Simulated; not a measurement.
# Sn: computed property card

Sn:
```
Sn
1.0
   -2.93883     2.93883     1.57548
    2.93883    -2.93883     1.57548
    2.93883     2.93883    -1.57548
Sn
2
Direct
  0.75000   0.25000   0.50000
  0.00000   0.00000   0.00000
```

Space group I4_1/amd (No. 141), β-Sn type; conventional cell a = b = 5.8777 Å, c = 3.1510 Å, α = β = γ = 90.00°.

Method: plane-wave PAW r²SCAN+D4. Geometry: relaxed at this level of theory. Other levels are named where they apply.

Cell and energy:

```
Property              Value
---------------  ----------
Volume per atom    27.21 Å³
Density          7.24 g/cm³
```

Electronic structure:

```
Property                                                                     Value
------------------------------------  --------------------------------------------
Electronic character                                             metallic (no gap)
Density of states at the Fermi level  0.43 states/eV per atom (mean over ±0.08 eV)
```

Mechanics:

```
Property                              Result
----------------------------------  --------
Bulk modulus (Birch–Murnaghan fit)  56.5 GPa
Pressure derivative B′                   4.8
```

Measured values beside these (the calculation is for a static lattice, so differences also hold thermal and zero-point effects unless the basis says static lattice):

```tsv
quantity	measured	r²SCAN+D4	basis and source
B₀ (GPa)	57.0	56.5	temperature not stated; as given in Tao Chen, Fengbo Yuan, Jianchuan Liu et al., Physical Review Materials (2023), arXiv:2209.05059
```

The cell was relaxed with r²SCAN+D4 under the symmetry of its start. The pairwise dispersion correction was not fitted to metals. Axis ratios of metals converge slowly with the k-mesh, so a and c are less sure than the volume. Scalar-relativistic: spin–orbit coupling is off unless named, which matters more the heavier the elements.

Potentials: the later of the program's two PAW sets.
